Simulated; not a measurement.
**SiHCl (triplet): PBE0, B3LYP, wB97M-V over a scan of the distance Cl1–H2 along a hydrogen transfer, 6-31G**

Aim: run SiHCl (triplet) with these functionals over a scan of the distance Cl1–H2 along a hydrogen transfer, and hold them against the top wave-function level at the same points.

Program: an electronic-structure code, Gaussian basis. Level of theory: 6-31G, all electrons in the functionals. These are calculated values, not measurements.

To be run: PBE0, B3LYP, wB97M-V, at 1.189 Å; 1.279 Å; 1.335 Å; 1.391 Å; 1.447 Å; 1.503 Å; 1.560 Å; 1.616 Å; 1.672 Å.

## 1. The system

The geometry derives from fragments relaxed apart (PBE0/def2-TZVP) and kept rigid, so it is no stationary point. A hydrogen atom is moved between rigid fragments.

3 atoms, charge 0, spin multiplicity 3.

Atoms are counted from 1 here; the program's logs count them from 0.

Bond lengths: Cl1–H2 1.279 Å.

Coordinates:

```xyz
3

Cl    0.0000    0.0000   -1.4636
H     0.0000    0.0000   -0.1848
Si    0.0000    0.0000    1.6484
```

No dispersion term is added; wB97M-V holds VV10 nonlocal correlation. B3LYP takes the VWN-RPA correlation.

The geometry shown and the zero of energy belong to the point 1.279 Å. The yardstick, FCI, and other wave-function levels (R restricted, U unrestricted, valence and pair active spaces) come from earlier runs.

## 2. PBE0, 1.189 Å

in.yaml

```yaml
crystal:
  periodic: [false, false, false]
  atoms:
    - {symbol: Cl, position_ang: [0.000000, 0.000000, -1.433667]}
    - {symbol: H, position_ang: [0.000000, 0.000000, -0.244667]}
    - {symbol: Si, position_ang: [0.000000, 0.000000, 1.678333]}
basis:
  gaussian: {orbitals: 6-31G}
magnetization: {spin_polarized: true, initial_magnetization: 2}
hamiltonian: {xc: {name: PBE0}}
output: {orbitals: {seedname: orbitals}}
```

Command:

```console
$ dft run in.yaml --threads 1 --pin off --events-out ev --progress --plain --max-ram 3968MiB --backend cpu
```

The log of the run (excerpt; [...] marks lines left out):

```text
Functional definition: PBE0
  name "PBE0"
  cite "Adamo & Barone, J. Chem. Phys. 110, 6158 (1999) doi:10.1063/1.478522"
  cite "Perdew, Burke & Ernzerhof, Phys. Rev. Lett. 77, 3865 (1996) doi:10.1103/PhysRevLett.77.3865"
  parent pbe
[...]
312 factors; integrals over basis functions are off by at most 2.4e-4 eV
[...]
mean field -20403.36945557 eV, -749.8099975918 hartree, gradient 4.4e-6 eV, S^2 2.000736; 1 other end points of the search recorded, 0 dependent functions left out
reference -20403.36947729 eV, -749.8099983900 hartree; 17, 15 occupied and 11, 13 virtual orbitals, 312 factors
Total energy: -20403.36947729 eV, -749.8099983900 hartree
```

It took 1.3 s on 1 thread of AMD EPYC 7R13, shared host.

From the report: ⟨S²⟩ of the determinant 2.001 (pure triplet: 2.00).

The fields below are evaluated on a grid from the run's orbitals.

Frontier orbitals at PBE0/6-31G (alpha spin), with the share of their density that lies nearest to each atom:

```tsv
orbital	energy (eV)	lies on
HOMO-1	-6.18	Si3 94 %
HOMO	-6.16	Si3 73 %; H2 15 %; Cl1 12 %
LUMO	-4.08	Si3 94 %
```

ELF in a plane through or near 3 of the atoms.

Values, 10 rows by 14 columns:
```
0.00 0.00 0.00 0.00 0.01 0.01 0.00 0.01 0.09 0.27 0.25 0.12 0.01 0.00
0.00 0.00 0.01 0.15 0.36 0.26 0.01 0.02 0.42 0.76 0.77 0.64 0.21 0.01
0.00 0.00 0.08 0.44 0.70 0.59 0.05 0.05 0.65 0.90 0.90 0.84 0.52 0.08
0.00 0.00 0.19 0.70 0.90 0.85 0.25 0.13 0.83 0.86 0.90 0.93 0.75 0.28
0.00 0.01 0.23 0.77 0.34 0.28 0.86 0.57 0.79 0.42 0.21 0.88 0.84 0.43
0.00 0.01 0.24 0.76 0.17 0.55 0.96 0.72 0.73 0.86 0.56 0.80 0.85 0.46
0.00 0.01 0.22 0.75 0.86 0.78 0.56 0.30 0.84 0.27 0.42 0.93 0.81 0.37
0.00 0.00 0.14 0.59 0.83 0.76 0.11 0.08 0.77 0.94 0.94 0.90 0.66 0.17
0.00 0.00 0.05 0.35 0.61 0.49 0.03 0.04 0.57 0.86 0.87 0.80 0.42 0.05
0.00 0.00 0.00 0.03 0.10 0.07 0.00 0.01 0.25 0.57 0.57 0.38 0.06 0.00
```
The map spans 8.6 Å across and 5.2 Å up, centred on the molecule. Atoms in the plane (x, y in Å): Cl1 (-1.4, 0.0), H2 (-0.2, 0.0), Si3 (1.7, 0.0).

On the surface of density 0.002 e/bohr³ the electrostatic potential runs from -0.90 V near Cl1 to 2.85 V near Si3.

The spin density lies nearest to Si3 84 %; H2 10 %.

## 3. PBE0, 1.279 Å

in.yaml

```yaml
crystal:
  periodic: [false, false, false]
  atoms:
    - {symbol: Cl, position_ang: [0.000000, 0.000000, -1.463600]}
    - {symbol: H, position_ang: [0.000000, 0.000000, -0.184800]}
    - {symbol: Si, position_ang: [0.000000, 0.000000, 1.648400]}
basis:
  gaussian: {orbitals: 6-31G}
magnetization: {spin_polarized: true, initial_magnetization: 2}
hamiltonian: {xc: {name: PBE0}}
output: {orbitals: {seedname: orbitals}}
```

Launched as before.

The log of the run (excerpt; [...] marks lines left out):

```text
Functional definition: PBE0
  name "PBE0"
  cite "Adamo & Barone, J. Chem. Phys. 110, 6158 (1999) doi:10.1063/1.478522"
  cite "Perdew, Burke & Ernzerhof, Phys. Rev. Lett. 77, 3865 (1996) doi:10.1103/PhysRevLett.77.3865"
  parent pbe
[...]
312 factors; integrals over basis functions are off by at most 2.9e-4 eV
[...]
mean field -20403.71661095 eV, -749.8227553166 hartree, gradient 4.8e-6 eV, S^2 2.001200; 1 other end points of the search recorded, 0 dependent functions left out
reference -20403.71663263 eV, -749.8227561133 hartree; 17, 15 occupied and 11, 13 virtual orbitals, 312 factors
Total energy: -20403.71663263 eV, -749.8227561133 hartree
```

Run time: 1.1 s. Hardware: 1 thread of AMD EPYC 7R13, shared host.

From the report: ⟨S²⟩ of the determinant 2.001 (pure triplet: 2.00).

## 4. PBE0, 1.335 Å

in.yaml

```yaml
crystal:
  periodic: [false, false, false]
  atoms:
    - {symbol: Cl, position_ang: [0.000000, 0.000000, -1.482333]}
    - {symbol: H, position_ang: [0.000000, 0.000000, -0.147333]}
    - {symbol: Si, position_ang: [0.000000, 0.000000, 1.629667]}
basis:
  gaussian: {orbitals: 6-31G}
magnetization: {spin_polarized: true, initial_magnetization: 2}
hamiltonian: {xc: {name: PBE0}}
output: {orbitals: {seedname: orbitals}}
```

Launched as before.

The log of the run (excerpt; [...] marks lines left out):

```text
Functional definition: PBE0
  name "PBE0"
  cite "Adamo & Barone, J. Chem. Phys. 110, 6158 (1999) doi:10.1063/1.478522"
  cite "Perdew, Burke & Ernzerhof, Phys. Rev. Lett. 77, 3865 (1996) doi:10.1103/PhysRevLett.77.3865"
  parent pbe
[...]
312 factors; integrals over basis functions are off by at most 3.0e-4 eV
[...]
mean field -20403.80875984 eV, -749.8261417260 hartree, gradient 2.0e-6 eV, S^2 2.001627; 1 other end points of the search recorded, 0 dependent functions left out
reference -20403.80878150 eV, -749.8261425216 hartree; 17, 15 occupied and 11, 13 virtual orbitals, 312 factors
Total energy: -20403.80878150 eV, -749.8261425216 hartree
```

It took 1.4 s on 1 thread of AMD EPYC 7R13, shared host.

From the report: ⟨S²⟩ of the determinant 2.002 (pure triplet: 2.00).

From 1.279 Å: -2.1 kcal/mol.

The fields below are evaluated on a grid from the run's orbitals.

Frontier orbitals at PBE0/6-31G (alpha spin), with the share of their density that lies nearest to each atom:

```tsv
orbital	energy (eV)	lies on
HOMO-1	-6.38	Si3 57 %; Cl1 23 %; H2 20 %
HOMO	-6.33	Si3 89 %; H2 9 %
LUMO	-4.22	Si3 89 %; H2 10 %
```

ELF in a plane through or near 3 of the atoms.

Values, 10 rows by 14 columns:
```
0.00 0.00 0.00 0.00 0.01 0.01 0.00 0.00 0.09 0.28 0.27 0.12 0.01 0.00
0.00 0.00 0.02 0.17 0.34 0.23 0.01 0.02 0.37 0.77 0.80 0.67 0.20 0.01
0.00 0.00 0.12 0.47 0.68 0.56 0.05 0.05 0.59 0.90 0.92 0.86 0.50 0.06
0.00 0.01 0.26 0.74 0.89 0.84 0.24 0.19 0.78 0.86 0.92 0.94 0.74 0.23
0.00 0.02 0.34 0.81 0.29 0.34 0.80 0.79 0.70 0.44 0.19 0.90 0.82 0.36
0.00 0.02 0.35 0.79 0.36 0.36 0.91 0.92 0.62 0.82 0.48 0.83 0.83 0.38
0.00 0.01 0.31 0.80 0.83 0.80 0.51 0.47 0.78 0.27 0.46 0.94 0.79 0.31
0.00 0.00 0.20 0.63 0.82 0.74 0.11 0.09 0.71 0.94 0.95 0.91 0.65 0.14
0.00 0.00 0.08 0.38 0.58 0.45 0.03 0.03 0.52 0.87 0.89 0.82 0.40 0.04
0.00 0.00 0.00 0.03 0.10 0.06 0.00 0.01 0.24 0.60 0.61 0.40 0.06 0.00
```
The map spans 8.5 Å across and 5.2 Å up, centred on the molecule. Atoms in the plane (x, y in Å): Cl1 (-1.5, 0.0), H2 (-0.1, 0.0), Si3 (1.6, 0.0).

log10 of the density (e/Å³) in the same plane.

Values, 10 rows by 14 columns:
```
-4.0 -4.0 -3.8 -3.3 -3.0 -3.0 -3.2 -2.9 -2.6 -2.4 -2.4 -2.6 -3.1 -3.6
-4.0 -3.9 -2.8 -2.2 -1.9 -2.0 -2.3 -2.3 -1.9 -1.6 -1.7 -1.9 -2.5 -3.0
-4.0 -3.3 -2.2 -1.6 -1.2 -1.2 -1.7 -1.8 -1.4 -1.1 -1.1 -1.4 -2.1 -2.7
-3.9 -2.8 -1.6 -0.8 -0.2 -0.3 -0.9 -1.1 -0.8 -0.5 -0.5 -0.9 -1.6 -2.3
-3.6 -2.5 -1.2 -0.2  0.7  0.6 -0.1 -0.3 -0.4  0.8  0.3 -0.5 -1.4 -2.1
-3.6 -2.5 -1.1 -0.1  1.5  1.3  0.1 -0.1 -0.3  1.6  0.9 -0.5 -1.3 -2.1
-3.7 -2.6 -1.4 -0.4  0.1  0.1 -0.5 -0.7 -0.5 -0.2 -0.3 -0.7 -1.5 -2.2
-4.0 -3.0 -1.9 -1.1 -0.7 -0.7 -1.3 -1.4 -1.1 -0.7 -0.8 -1.1 -1.8 -2.5
-4.0 -3.5 -2.4 -1.8 -1.5 -1.5 -1.9 -1.9 -1.5 -1.3 -1.3 -1.6 -2.2 -2.8
-4.0 -4.0 -3.3 -2.7 -2.5 -2.5 -2.7 -2.6 -2.3 -2.0 -2.0 -2.3 -2.7 -3.3
```
The map spans 8.5 Å across and 5.2 Å up, centred on the molecule. Atoms in the plane (x, y in Å): Cl1 (-1.5, 0.0), H2 (-0.1, 0.0), Si3 (1.6, 0.0).

On the surface of density 0.002 e/bohr³ the electrostatic potential runs from -1.03 V near Cl1 to 2.98 V near Si3.

The spin density lies nearest to Si3 75 %; H2 14 %; Cl1 11 %.

## 5. PBE0, 1.391 Å

in.yaml

```yaml
crystal:
  periodic: [false, false, false]
  atoms:
    - {symbol: Cl, position_ang: [0.000000, 0.000000, -1.501000]}
    - {symbol: H, position_ang: [0.000000, 0.000000, -0.110000]}
    - {symbol: Si, position_ang: [0.000000, 0.000000, 1.611000]}
basis:
  gaussian: {orbitals: 6-31G}
magnetization: {spin_polarized: true, initial_magnetization: 2}
hamiltonian: {xc: {name: PBE0}}
output: {orbitals: {seedname: orbitals}}
```

Launched as before.

The log of the run (excerpt; [...] marks lines left out):

```text
Functional definition: PBE0
  name "PBE0"
  cite "Adamo & Barone, J. Chem. Phys. 110, 6158 (1999) doi:10.1063/1.478522"
  cite "Perdew, Burke & Ernzerhof, Phys. Rev. Lett. 77, 3865 (1996) doi:10.1103/PhysRevLett.77.3865"
  parent pbe
[...]
312 factors; integrals over basis functions are off by at most 3.1e-4 eV
[...]
mean field -20403.83909707 eV, -749.8272565986 hartree, gradient 6.6e-6 eV, S^2 2.002133; 1 other end points of the search recorded, 0 dependent functions left out
reference -20403.83911870 eV, -749.8272573934 hartree; 17, 15 occupied and 11, 13 virtual orbitals, 312 factors
Total energy: -20403.83911870 eV, -749.8272573934 hartree
```

Wall time 0.79 s (1 thread of AMD EPYC 7R13, shared host).

From the report: ⟨S²⟩ of the determinant 2.002 (pure triplet: 2.00).

From 1.279 Å: -2.8 kcal/mol.

## 6. PBE0, 1.447 Å

in.yaml

```yaml
crystal:
  periodic: [false, false, false]
  atoms:
    - {symbol: Cl, position_ang: [0.000000, 0.000000, -1.519667]}
    - {symbol: H, position_ang: [0.000000, 0.000000, -0.072667]}
    - {symbol: Si, position_ang: [0.000000, 0.000000, 1.592333]}
basis:
  gaussian: {orbitals: 6-31G}
magnetization: {spin_polarized: true, initial_magnetization: 2}
hamiltonian: {xc: {name: PBE0}}
output: {orbitals: {seedname: orbitals}}
```

Same command.

The log of the run (excerpt; [...] marks lines left out):

```text
Functional definition: PBE0
  name "PBE0"
  cite "Adamo & Barone, J. Chem. Phys. 110, 6158 (1999) doi:10.1063/1.478522"
  cite "Perdew, Burke & Ernzerhof, Phys. Rev. Lett. 77, 3865 (1996) doi:10.1103/PhysRevLett.77.3865"
  parent pbe
[...]
312 factors; integrals over basis functions are off by at most 2.9e-4 eV
[...]
mean field -20403.82528853 eV, -749.8267491439 hartree, gradient 1.3e-5 eV, S^2 2.002659; 1 other end points of the search recorded, 0 dependent functions left out
reference -20403.82531014 eV, -749.8267499381 hartree; 17, 15 occupied and 11, 13 virtual orbitals, 312 factors
Total energy: -20403.82531014 eV, -749.8267499381 hartree
```

Run time: 0.82 s. Hardware: 1 thread of AMD EPYC 7R13, shared host.

From the report: ⟨S²⟩ of the determinant 2.003 (pure triplet: 2.00).

From 1.279 Å: -2.5 kcal/mol.

## 7. PBE0, 1.503 Å

in.yaml

```yaml
crystal:
  periodic: [false, false, false]
  atoms:
    - {symbol: Cl, position_ang: [0.000000, 0.000000, -1.538333]}
    - {symbol: H, position_ang: [0.000000, 0.000000, -0.035333]}
    - {symbol: Si, position_ang: [0.000000, 0.000000, 1.573667]}
basis:
  gaussian: {orbitals: 6-31G}
magnetization: {spin_polarized: true, initial_magnetization: 2}
hamiltonian: {xc: {name: PBE0}}
output: {forces: true, orbitals: {seedname: orbitals}}
```

The command is unchanged.

The log of the run:

```text
Functional definition: PBE0
  name "PBE0"
  cite "Adamo & Barone, J. Chem. Phys. 110, 6158 (1999) doi:10.1063/1.478522"
  cite "Perdew, Burke & Ernzerhof, Phys. Rev. Lett. 77, 3865 (1996) doi:10.1103/PhysRevLett.77.3865"
  parent pbe
  parameter a = 0.25
  parameter kappa = 0.804
  parameter beta = 0.06672455060314922
  exchange = (1 - a)*pbe_x(kappa = kappa, mu = beta*pi^2/3) + a*exact_x
  correlation = pbe_c(beta = beta)
312 factors; integrals over basis functions are off by at most 2.8e-4 eV
mean field evaluation 1: about -20403.0795 eV, gradient 9.0e0 eV
mean field evaluation 2: about -20402.1768 eV, gradient 1.4e1 eV
mean field evaluation 4: about -20403.7460 eV, gradient 4.9e-1 eV
mean field evaluation 8: about -20403.7763 eV, gradient 3.9e-2 eV
mean field evaluation 16: about -20403.7763 eV, gradient 5.9e-5 eV
mean field -20403.77634547 eV, -749.8249505198 hartree, gradient 5.1e-6 eV, S^2 2.003114; 1 other end points of the search recorded, 0 dependent functions left out
the calculation of the forces begins
reference -20403.77636708 eV, -749.8249513138 hartree; 17, 15 occupied and 11, 13 virtual orbitals, 312 factors
Total energy: -20403.77636708 eV, -749.8249513138 hartree
Atom 0 at     0.000000     0.000000    -1.538333 Å, force    -0.000000    -0.000000    -0.921349 eV/Å
Atom 1 at     0.000000     0.000000    -0.035333 Å, force     0.000000     0.000000    -1.166400 eV/Å
Atom 2 at     0.000000     0.000000     1.573667 Å, force    -0.000000    -0.000000     2.087749 eV/Å
Dipole moment:    -0.000000     0.000000     0.739978 e Å
```

It took 0.94 s on 1 thread of AMD EPYC 7R13, shared host.

From the report: ⟨S²⟩ of the determinant 2.003 (pure triplet: 2.00).

From 1.279 Å: -1.4 kcal/mol.

## 8. PBE0, 1.560 Å

in.yaml

```yaml
crystal:
  periodic: [false, false, false]
  atoms:
    - {symbol: Cl, position_ang: [0.000000, 0.000000, -1.557333]}
    - {symbol: H, position_ang: [0.000000, 0.000000, 0.002667]}
    - {symbol: Si, position_ang: [0.000000, 0.000000, 1.554667]}
basis:
  gaussian: {orbitals: 6-31G}
magnetization: {spin_polarized: true, initial_magnetization: 2}
hamiltonian: {xc: {name: PBE0}}
output: {forces: true, orbitals: {seedname: orbitals}}
```

Launched as before.

The log of the run:

```text
Functional definition: PBE0
  name "PBE0"
  cite "Adamo & Barone, J. Chem. Phys. 110, 6158 (1999) doi:10.1063/1.478522"
  cite "Perdew, Burke & Ernzerhof, Phys. Rev. Lett. 77, 3865 (1996) doi:10.1103/PhysRevLett.77.3865"
  parent pbe
  parameter a = 0.25
  parameter kappa = 0.804
  parameter beta = 0.06672455060314922
  exchange = (1 - a)*pbe_x(kappa = kappa, mu = beta*pi^2/3) + a*exact_x
  correlation = pbe_c(beta = beta)
312 factors; integrals over basis functions are off by at most 2.7e-4 eV
mean field evaluation 1: about -20402.9385 eV, gradient 9.3e0 eV
mean field evaluation 2: about -20401.4320 eV, gradient 1.7e1 eV
mean field evaluation 4: about -20403.6601 eV, gradient 5.5e-1 eV
mean field evaluation 8: about -20403.6924 eV, gradient 5.1e-2 eV
mean field evaluation 16: about -20403.6924 eV, gradient 1.1e-5 eV
mean field -20403.69244868 eV, -749.8218673694 hartree, gradient 1.1e-5 eV, S^2 2.003418; 1 other end points of the search recorded, 0 dependent functions left out
the calculation of the forces begins
reference -20403.69247028 eV, -749.8218681634 hartree; 17, 15 occupied and 11, 13 virtual orbitals, 312 factors
Total energy: -20403.69247028 eV, -749.8218681634 hartree
Atom 0 at     0.000000     0.000000    -1.557333 Å, force    -0.000000    -0.000000    -0.683662 eV/Å
Atom 1 at     0.000000     0.000000     0.002667 Å, force     0.000000    -0.000000    -1.790533 eV/Å
Atom 2 at     0.000000     0.000000     1.554667 Å, force    -0.000000     0.000000     2.474195 eV/Å
Dipole moment:     0.000000    -0.000000     0.754590 e Å
```

Wall time 1.1 s (1 thread of AMD EPYC 7R13, shared host).

From the report: ⟨S²⟩ of the determinant 2.003 (pure triplet: 2.00).

From 1.279 Å: +0.6 kcal/mol.

## 9. PBE0, 1.616 Å

in.yaml

```yaml
crystal:
  periodic: [false, false, false]
  atoms:
    - {symbol: Cl, position_ang: [0.000000, 0.000000, -1.576000]}
    - {symbol: H, position_ang: [0.000000, 0.000000, 0.040000]}
    - {symbol: Si, position_ang: [0.000000, 0.000000, 1.536000]}
basis:
  gaussian: {orbitals: 6-31G}
magnetization: {spin_polarized: true, initial_magnetization: 2}
hamiltonian: {xc: {name: PBE0}}
output: {orbitals: {seedname: orbitals}}
```

Same command.

The log of the run (excerpt; [...] marks lines left out):

```text
Functional definition: PBE0
  name "PBE0"
  cite "Adamo & Barone, J. Chem. Phys. 110, 6158 (1999) doi:10.1063/1.478522"
  cite "Perdew, Burke & Ernzerhof, Phys. Rev. Lett. 77, 3865 (1996) doi:10.1103/PhysRevLett.77.3865"
  parent pbe
[...]
312 factors; integrals over basis functions are off by at most 2.6e-4 eV
[...]
mean field -20403.57228911 eV, -749.8174515867 hartree, gradient 1.2e-5 eV, S^2 2.003514; 1 other end points of the search recorded, 0 dependent functions left out
reference -20403.57231071 eV, -749.8174523805 hartree; 17, 15 occupied and 11, 13 virtual orbitals, 312 factors
Total energy: -20403.57231071 eV, -749.8174523805 hartree
```

Run time: 0.88 s. Hardware: 1 thread of AMD EPYC 7R13, shared host.

From the report: ⟨S²⟩ of the determinant 2.004 (pure triplet: 2.00).

From 1.279 Å: +3.3 kcal/mol.

## 10. PBE0, 1.672 Å

in.yaml

```yaml
crystal:
  periodic: [false, false, false]
  atoms:
    - {symbol: Cl, position_ang: [0.000000, 0.000000, -1.594667]}
    - {symbol: H, position_ang: [0.000000, 0.000000, 0.077333]}
    - {symbol: Si, position_ang: [0.000000, 0.000000, 1.517333]}
basis:
  gaussian: {orbitals: 6-31G}
magnetization: {spin_polarized: true, initial_magnetization: 2}
hamiltonian: {xc: {name: PBE0}}
output: {forces: true, orbitals: {seedname: orbitals}}
```

The command is unchanged.

The log of the run:

```text
Functional definition: PBE0
  name "PBE0"
  cite "Adamo & Barone, J. Chem. Phys. 110, 6158 (1999) doi:10.1063/1.478522"
  cite "Perdew, Burke & Ernzerhof, Phys. Rev. Lett. 77, 3865 (1996) doi:10.1103/PhysRevLett.77.3865"
  parent pbe
  parameter a = 0.25
  parameter kappa = 0.804
  parameter beta = 0.06672455060314922
  exchange = (1 - a)*pbe_x(kappa = kappa, mu = beta*pi^2/3) + a*exact_x
  correlation = pbe_c(beta = beta)
312 factors; integrals over basis functions are off by at most 2.4e-4 eV
mean field evaluation 1: about -20402.5243 eV, gradient 9.9e0 eV
mean field evaluation 2: about -20398.5222 eV, gradient 2.5e1 eV
mean field evaluation 4: about -20403.3751 eV, gradient 4.7e-1 eV
mean field evaluation 8: about -20403.4051 eV, gradient 2.8e-2 eV
mean field evaluation 16: about -20402.6056 eV, gradient 3.9e0 eV
mean field -20403.40515019 eV, -749.8113093447 hartree, gradient 1.6e-5 eV, S^2 2.003422; 1 other end points of the search recorded, 0 dependent functions left out
the calculation of the forces begins
reference -20403.40517177 eV, -749.8113101377 hartree; 17, 15 occupied and 11, 13 virtual orbitals, 312 factors
Total energy: -20403.40517177 eV, -749.8113101377 hartree
Atom 0 at     0.000000     0.000000    -1.594667 Å, force    -0.000000     0.000000    -0.416903 eV/Å
Atom 1 at     0.000000     0.000000     0.077333 Å, force     0.000000    -0.000000    -3.482383 eV/Å
Atom 2 at     0.000000     0.000000     1.517333 Å, force    -0.000000    -0.000000     3.899286 eV/Å
Dipole moment:    -0.000000    -0.000000     0.745327 e Å
```

Wall time 0.99 s (1 thread of AMD EPYC 7R13, shared host).

From the report: ⟨S²⟩ of the determinant 2.003 (pure triplet: 2.00).

From 1.279 Å: +7.2 kcal/mol.

## 11. B3LYP, 1.189 Å

in.yaml

```yaml
crystal:
  periodic: [false, false, false]
  atoms:
    - {symbol: Cl, position_ang: [0.000000, 0.000000, -1.433667]}
    - {symbol: H, position_ang: [0.000000, 0.000000, -0.244667]}
    - {symbol: Si, position_ang: [0.000000, 0.000000, 1.678333]}
basis:
  gaussian: {orbitals: 6-31G}
magnetization: {spin_polarized: true, initial_magnetization: 2}
hamiltonian: {xc: {name: B3LYP}}
```

The command is unchanged.

The log of the run (excerpt; [...] marks lines left out):

```text
Functional definition: B3LYP
  name "B3LYP"
  cite "Stephens, Devlin, Chabalowski & Frisch, J. Phys. Chem. 98, 11623 (1994) doi:10.1021/j100096a001"
  cite "Becke, Phys. Rev. A 38, 3098 (1988) doi:10.1103/PhysRevA.38.3098"
  cite "Lee, Yang & Parr, Phys. Rev. B 37, 785 (1988) doi:10.1103/PhysRevB.37.785"
  cite "Vosko, Wilk & Nusair, Can. J. Phys. 58, 1200 (1980) doi:10.1139/p80-159"
[...]
312 factors; integrals over basis functions are off by at most 2.4e-4 eV
[...]
mean field -20411.78247530 eV, -750.1191703641 hartree, gradient 6.0e-6 eV, S^2 2.000698; 5 other end points of the search recorded, 0 dependent functions left out
reference -20411.78266710 eV, -750.1191774126 hartree; 17, 15 occupied and 11, 13 virtual orbitals, 312 factors
Total energy: -20411.78266710 eV, -750.1191774126 hartree
```

Run time: 2.2 s. Hardware: 1 thread of AMD EPYC 7R13, shared host.

From the report: ⟨S²⟩ of the determinant 2.001 (pure triplet: 2.00).

## 12. B3LYP, 1.279 Å

in.yaml

```yaml
crystal:
  periodic: [false, false, false]
  atoms:
    - {symbol: Cl, position_ang: [0.000000, 0.000000, -1.463600]}
    - {symbol: H, position_ang: [0.000000, 0.000000, -0.184800]}
    - {symbol: Si, position_ang: [0.000000, 0.000000, 1.648400]}
basis:
  gaussian: {orbitals: 6-31G}
magnetization: {spin_polarized: true, initial_magnetization: 2}
hamiltonian: {xc: {name: B3LYP}}
```

Launched as before.

The log of the run (excerpt; [...] marks lines left out):

```text
Functional definition: B3LYP
  name "B3LYP"
  cite "Stephens, Devlin, Chabalowski & Frisch, J. Phys. Chem. 98, 11623 (1994) doi:10.1021/j100096a001"
  cite "Becke, Phys. Rev. A 38, 3098 (1988) doi:10.1103/PhysRevA.38.3098"
  cite "Lee, Yang & Parr, Phys. Rev. B 37, 785 (1988) doi:10.1103/PhysRevB.37.785"
  cite "Vosko, Wilk & Nusair, Can. J. Phys. 58, 1200 (1980) doi:10.1139/p80-159"
[...]
312 factors; integrals over basis functions are off by at most 2.9e-4 eV
[...]
mean field -20412.13907534 eV, -750.1322751739 hartree, gradient 6.1e-6 eV, S^2 2.001054; 6 other end points of the search recorded, 0 dependent functions left out
reference -20412.13926754 eV, -750.1322822373 hartree; 17, 15 occupied and 11, 13 virtual orbitals, 312 factors
Total energy: -20412.13926754 eV, -750.1322822373 hartree
```

Wall time 2.2 s (1 thread of AMD EPYC 7R13, shared host).

From the report: ⟨S²⟩ of the determinant 2.001 (pure triplet: 2.00).

[end of part 1 of 3]
